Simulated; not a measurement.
In plane-wave PAW PBE, Ba in the bcc (W type) structure (Im-3m) relaxes to a = 5.020 Å.

Electronic character: metallic (no gap).

Measured, for comparison: a (Å) 4.995 [static lattice; 0 K; as given in Gábor I. Csonka, John P. Perdew, Adrienn Ruzsinszky et al., Physical Review B (2009), arXiv:0903.4037] against 5.020. The calculation is for a static lattice.

Symmetry was held in the PBE relaxation. Scalar-relativistic: spin–orbit coupling is off unless named, which matters more the heavier the elements.

Potentials: the earlier of the program's two PAW sets.
